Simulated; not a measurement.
AlFe (CsCl type): measured values beside static-lattice DFT from the program (plane waves, PAW), each functional on its own relaxed cell.

Basis and source of the measured values:
- a, V: room temperature; as given in Yibo Liu, Huizi Liu, Changzeng Fan et al., IUCrData (2023), doi:10.1107/s2414314623010659
- B₀: room temperature; as given in arXiv:1910.09660
- ΔH_f: room temperature; 298 K; as given in Amanda Wang, Ryan Kingsbury, Matthew McDermott et al., Scientific Reports (2021), doi:10.1038/s41598-021-94550-5

```json
[
 {"quantity": "a (Å)", "measured": "2.910", "PBE": "[?]", "PBEsol": "2.845"},
 {"quantity": "V (Å³/atom)", "measured": "12.32", "PBE": "[?]", "PBEsol": "11.51"},
 {"quantity": "B₀ (GPa)", "measured": "152", "PBE": "[?]", "PBEsol": "190"},
 {"quantity": "ΔH_f (eV/atom)", "measured": "-0.26", "PBE": "[?]", "PBEsol": "-0.35"}
]
```

Question: Complete the blanks.

Answer: 
- a (Å), PBE: 2.874
- V (Å³/atom), PBE: 11.87
- B₀ (GPa), PBE: 176
- ΔH_f (eV/atom), PBE: -0.32

Where the basis is not the static lattice, differences also hold thermal and zero-point effects, which the calculations leave out.

Spin orders computed, not proven ground states: AlFe, CsCl type with PBE ferromagnetic; AlFe, CsCl type with PBEsol ferromagnetic. All cells were relaxed under the symmetry of their starts (and spin orders); stability against distortions was not tested throughout.

Potentials: the later of the program's two PAW sets.

The program is a plane-wave DFT code.

Formation energies count from the lowest solids of the elements computed at the same level, not from gases.
